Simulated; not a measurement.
# MgF+ (singlet): one geometry, many settings at distance F1–Mg2 = 2.330 Å, part 2 of 2

Gaussian basis; the settings change from run to run. Earlier steps stand in the parts before.

**8. BCCD on RHF/cc-pVDZ**

The input, in.yaml:

```yaml
crystal:
  periodic: [false, false, false]
  atoms:
    - {symbol: F, position_ang: [0.000000, 0.000000, 0.000000]}
    - {symbol: Mg, position_ang: [0.000000, 0.000000, 2.330000]}
basis:
  gaussian: {orbitals: cc-pVDZ, fitting: {mean_field: def2-universal-jkfit}}
total_charge: 1
magnetization: {spin_polarized: false}
hamiltonian: {pseudopotentials: {relativity: scalar}}
correlation: {method: bccd, electrons: outside_noble_gas}
accuracy: high
output: {forces: true}
```

Run with:

```console
$ dft run in.yaml --threads 1 --pin off --events-out ev --progress --plain --max-ram 2393MiB
```

The log of the run:

```text
Functional definition: HF
  name "HF"
  cite "Fock, Z. Phys. 61, 126 (1930) doi:10.1007/BF01340294"
  parent pbe
  exchange = exact_x
  correlation = 0
189 factors; integrals over basis functions are off by at most 2.8e-1 eV
mean field evaluation 1: about -8127.4611 eV, gradient 8.1e1 eV
mean field evaluation 2: about -8066.3264 eV, gradient 1.6e2 eV
mean field evaluation 4: about -8138.4794 eV, gradient 3.3e0 eV
mean field evaluation 8: about -8138.6228 eV, gradient 1.4e-4 eV
mean field evaluation 16: about -8138.6227 eV, gradient 7.1e-2 eV
mean field -8138.62277466 eV, -299.0888704120 hartree, gradient 8.0e-9 eV, S^2 0.000000; 0 other end points of the search recorded, 0 dependent functions left out; unrestricted orbitals would lower it
mean field evaluation 32: about -8139.0802 eV, gradient 9.6e-2 eV
6 core orbitals not correlated: weight in the atoms' cores, before any rotation towards them, 1.000 or more for the frozen orbitals, at most 0.000 for the correlated occupied ones
reference -8138.62277466 eV, -299.0888704120 hartree; 4, 4 occupied and 22, 22 virtual orbitals, 189 factors
second order -6.06690445 eV of doubles, -0.00000000 eV of singles
cycle   1  -5.63415210 eV  change    4.3e-1 eV  update   1.4e-1
cycle   2  -5.94592331 eV  change   -3.1e-1 eV  update   1.1e-1
cycle   3  -6.01917227 eV  change   -7.3e-2 eV  update   4.4e-2
cycle   4  -6.02556786 eV  change   -6.4e-3 eV  update   2.5e-2
cycle   5  -6.00247514 eV  change    2.3e-2 eV  update   9.4e-3
cycle   6  -5.99859310 eV  change    3.9e-3 eV  update   4.9e-3
cycle   7  -6.00343049 eV  change   -4.8e-3 eV  update   3.1e-3
cycle   8  -6.00650194 eV  change   -3.1e-3 eV  update   1.3e-3
cycle   9  -6.00596846 eV  change    5.3e-4 eV  update   7.0e-4
cycle  10  -6.00614430 eV  change   -1.8e-4 eV  update   3.0e-4
cycle  11  -6.00636150 eV  change   -2.2e-4 eV  update   8.3e-5
cycle  12  -6.00636976 eV  change   -8.3e-6 eV  update   4.6e-5
cycle  13  -6.00633825 eV  change    3.2e-5 eV  update   2.2e-5
cycle  14  -6.00635921 eV  change   -2.1e-5 eV  update   6.5e-6
cycle  15  -6.00636167 eV  change   -2.5e-6 eV  update   3.1e-6
cycle  16  -6.00635840 eV  change    3.3e-6 eV  update   1.4e-6
cycle  17  -6.00635748 eV  change    9.2e-7 eV  update   3.9e-7
cycle  18  -6.00635788 eV  change   -4.0e-7 eV  update   2.3e-7
cycle  19  -6.00635796 eV  change   -7.8e-8 eV  update   5.8e-8
cycle  20  -6.00635779 eV  change    1.7e-7 eV  update   4.8e-8
cycle  21  -6.00635781 eV  change   -2.3e-8 eV  update   2.4e-8
cycle  22  -6.00635780 eV  change    1.6e-8 eV  update   1.9e-8
cycle  23  -6.00635779 eV  change    1.1e-8 eV  update   7.0e-9
cycle  24  -6.00635779 eV  change    1.0e-9 eV  update   2.1e-9
cycle  25  -6.00635779 eV  change  -2.1e-10 eV  update  9.4e-10
the calculation of the forces begins
Total energy: -8144.62913244 eV, -299.3095999894 hartree
Relativity: scalar
Atom 0 at     0.000000     0.000000     0.000000 Å, force     0.000000    -0.000000     4.222488 eV/Å
Atom 1 at     0.000000     0.000000     2.330000 Å, force    -0.000000     0.000000    -4.222488 eV/Å
Dipole moment:     0.000000    -0.000000     2.350094 e Å
```

Wall time 0.48 s (1 thread of AMD EPYC 7B13, shared host).

From the report: correlation -6.0064 eV; largest double amplitude 0.08.

**9. CCSD/6-31++G****

The input, in.yaml:

```yaml
crystal:
  periodic: [false, false, false]
  atoms:
    - {symbol: F, position_ang: [0.000000, 0.000000, 0.000000]}
    - {symbol: Mg, position_ang: [0.000000, 0.000000, 2.330000]}
basis:
  gaussian: {orbitals: "6-31++G**"}
total_charge: 1
magnetization: {spin_polarized: true, initial_magnetization: 0}
hamiltonian: {xc: {name: r2SCAN}}
correlation: {method: ccsd, electrons: all}
output: {forces: true}
```

The command is unchanged.

The log of the run:

```text
Functional definition: r2SCAN
  name "r2SCAN"
  cite "Furness, Kaplan, Ning, Perdew & Sun, J. Phys. Chem. Lett. 11, 8208 (2020) doi:10.1021/acs.jpclett.0c02405"
  cite "Furness, Kaplan, Ning, Perdew & Sun, J. Phys. Chem. Lett. 11, 9248 (2020) doi:10.1021/acs.jpclett.0c03077"
  parent r2scan
  parameter k0 = 0.174
  parameter k1 = 0.065
  parameter a1 = 4.9479
  exchange = r2scan_x(k0 = k0, k1 = k1, a1 = a1)
  correlation = r2scan_c
326 factors; integrals over basis functions are off by at most 3.9e-4 eV
mean field evaluation 1: about -8128.6798 eV, gradient 7.9e1 eV
mean field evaluation 2: about -8128.6642 eV, gradient 7.9e1 eV
mean field evaluation 4: about -8139.3096 eV, gradient 5.2e1 eV
mean field evaluation 8: about -8150.3260 eV, gradient 6.0e-1 eV
mean field evaluation 16: about -8150.3108 eV, gradient 1.5e-5 eV
mean field evaluation 32: about -8149.5341 eV, gradient 4.2e0 eV
mean field evaluation 64: about -8150.2050 eV, gradient 1.6e0 eV
mean field evaluation 96: about -8059.5712 eV, gradient 4.3e1 eV
mean field -8150.31075814 eV, -299.5183958825 hartree, gradient 3.7e-6 eV, S^2 0.000000; 9 other end points of the search recorded, 0 dependent functions left out
reference -8128.22848724 eV, -298.7068873950 hartree; 10, 10 occupied and 32, 32 virtual orbitals, 326 factors
second order -6.77633017 eV of doubles, -0.34488613 eV of singles
cycle   1  -5.65642009 eV  change     1.4e0 eV  update   2.3e-1
cycle   2  -6.26644296 eV  change   -6.1e-1 eV  update   2.0e-1
cycle   3  -6.32530866 eV  change   -5.9e-2 eV  update   1.6e-2
cycle   4  -6.34574697 eV  change   -2.0e-2 eV  update   8.0e-3
cycle   5  -6.34626711 eV  change   -5.2e-4 eV  update   2.4e-3
cycle   6  -6.34615798 eV  change    1.1e-4 eV  update   1.1e-3
cycle   7  -6.34626156 eV  change   -1.0e-4 eV  update   5.9e-4
cycle   8  -6.34611151 eV  change    1.5e-4 eV  update   3.3e-4
cycle   9  -6.34596051 eV  change    1.5e-4 eV  update   1.8e-4
cycle  10  -6.34602805 eV  change   -6.8e-5 eV  update   8.8e-5
cycle  11  -6.34601115 eV  change    1.7e-5 eV  update   4.2e-5
cycle  12  -6.34597295 eV  change    3.8e-5 eV  update   1.7e-5
cycle  13  -6.34598281 eV  change   -9.9e-6 eV  update   6.0e-6
cycle  14  -6.34597995 eV  change    2.9e-6 eV  update   2.0e-6
cycle  15  -6.34597903 eV  change    9.2e-7 eV  update   1.0e-6
cycle  16  -6.34597959 eV  change   -5.6e-7 eV  update   6.1e-7
cycle  17  -6.34597938 eV  change    2.2e-7 eV  update   2.3e-7
cycle  18  -6.34597935 eV  change    2.1e-8 eV  update   1.1e-7
cycle  19  -6.34597935 eV  change    4.2e-9 eV  update   2.9e-8
the calculation of the forces begins
Total energy: -8134.57446659 eV, -298.9400978346 hartree
Atom 0 at     0.000000     0.000000     0.000000 Å, force    -0.000000    -0.000000     4.205332 eV/Å
Atom 1 at     0.000000     0.000000     2.330000 Å, force     0.000000     0.000000    -4.205332 eV/Å
Dipole moment:     0.000000     0.000000     2.548177 e Å
```

Wall time 13 s (1 thread of AMD EPYC 7B13, shared host).

From the report: ⟨S²⟩ of the determinant 0.000 (pure singlet: 0.00); correlation -6.3460 eV; T1 0.011; largest double amplitude 0.06. The orbitals are Kohn-Sham ones, so correlation energy and T1 don't compare with those on Hartree-Fock orbitals.

**10. NEVPT2(4,9)/cc-pVDZ**

The input, in.yaml:

```yaml
crystal:
  periodic: [false, false, false]
  atoms:
    - {symbol: F, position_ang: [0.000000, 0.000000, 0.000000]}
    - {symbol: Mg, position_ang: [0.000000, 0.000000, 2.330000]}
basis:
  gaussian: {orbitals: cc-pVDZ}
total_charge: 1
hamiltonian: {pseudopotentials: {relativity: none}}
correlation: {method: sc_nevpt2, electrons: valence, active_space: {window: {electrons: 4, orbitals: 9}, states: [{multiplicity: 1, weights: [1, 1, 1]}, {multiplicity: 3, weights: [1]}]}}
output: {forces: true}
```

Same command.

The log of the run:

```text
Functional definition: HF
  name "HF"
  cite "Fock, Z. Phys. 61, 126 (1930) doi:10.1007/BF01340294"
  parent pbe
  exchange = exact_x
  correlation = 0
526 factors; integrals over basis functions are off by at most 1.7e-7 eV
mean field evaluation 1: about -8117.6868 eV, gradient 8.1e1 eV
mean field evaluation 2: about -8117.6877 eV, gradient 8.1e1 eV
mean field evaluation 4: about -8127.5258 eV, gradient 2.3e1 eV
mean field evaluation 8: about -8128.8321 eV, gradient 5.0e-1 eV
mean field -8128.83297458 eV, -298.7291018948 hartree, gradient 6.1e-6 eV, S^2 0.000000; 0 other end points of the search recorded, 0 dependent functions left out; unrestricted orbitals would lower it
reference -8128.83297458 eV, -298.7291018948 hartree; 10, 10 occupied and 22, 22 virtual orbitals, 526 factors
state -8129.79144565 eV, -298.7643250571 hartree
state -8129.74672341 eV, -298.7626815452 hartree
state -8129.65347602 eV, -298.7592547666 hartree
state -8129.79144565 eV, -298.7643250571 hartree; corrected -8133.21898475 eV, -298.8902847957 hartree
state -8129.74672341 eV, -298.7626815452 hartree; corrected -8133.20202021 eV, -298.8896613604 hartree
state -8129.65347602 eV, -298.7592547666 hartree; corrected -8133.70261833 eV, -298.9080580020 hartree
state -8129.85830639 eV, -298.7667821438 hartree
state -8129.85830639 eV, -298.7667821438 hartree; corrected -8133.28643005 eV, -298.8927633647 hartree
the calculation of the forces begins
Total energy: -8133.35251333 eV, -298.8951918807 hartree
Atom 0 at     0.000000     0.000000     0.000000 Å, force    -0.000000    -0.000000     1.251271 eV/Å
Atom 1 at     0.000000     0.000000     2.330000 Å, force     0.000000     0.000000    -1.251271 eV/Å
Dipole moment:     0.000000    -0.000004     1.151539 e Å
```

Wall time 16 s (1 thread of AMD EPYC 7B13, shared host).

From the report: 648 determinants; active occupations (of the averaged states) 1.72, 1.48, 0.75, 0.02, 0.02, 0.00, 0.00, 0.00, 0.00.

**11. The runs in one table**

Where basis and cores are those of an earlier RCCSDTQ/cc-pVDZ run (-8135.0931 eV), and the records show the same count of frozen orbitals and kind of state, the miss against it is given; a blank cell means that this couldn't be shown. † marks a result that the program doubts.

| level | correlated | functions | energy (eV) | from RCCSDTQ (meV) | time |
| --- | --- | --- | --- | --- | --- |
| MP2 on RHF/def2-SVP | outside noble gas | 32 | -8130.6255 |  | 0.21 s |
| CCSD on RHF/cc-pVDZ † | all | 32 | -8135.0151 |  | 0.45 s |
| CCSD(T) on RHF/cc-pVDZ | valence | 32 | -8135.1497 |  | 1 s |
| BCCD(T) on RHF/def2-mTZVP | outside noble gas | 33 | -8136.1402 |  | 1 s |
| CCSDT/cc-pVDZ (on B3LYP orbitals) | outside noble gas | 32 | -8135.0096 | 83.6 | 4 s |
| NEVPT2(2,2)/cc-pVDZ (mean of several states) | all | 32 | -8134.4914 |  | 0.7 s |
| BCCD on RHF/cc-pVDZ (relativity set) | outside noble gas | 32 | -8144.6291 |  | 0.48 s |
| CCSD/6-31++G** (on r2SCAN orbitals) | all | 42 | -8134.5745 |  | 13 s |
| NEVPT2(4,9)/cc-pVDZ (mean of several states) | valence | 32 | -8133.3525 |  | 16 s |

**12. Results**

The summary covers parts 1 to 2.

```
quantity                                               value
    runs                                                   9
quickest                         MP2 on RHF/def2-SVP, 0.21 s
 slowest  NEVPT2(4,9)/cc-pVDZ (mean of several states), 16 s
```

Total energies in different bases, with other cores or another treatment of relativity can't be set against each other. NEVPT2(4,9)/cc-pVDZ (mean of several states) took 76 times as long as MP2 on RHF/def2-SVP; the jobs differ in more than the method. Cores frozen from Kohn-Sham orbitals shift the total energy.
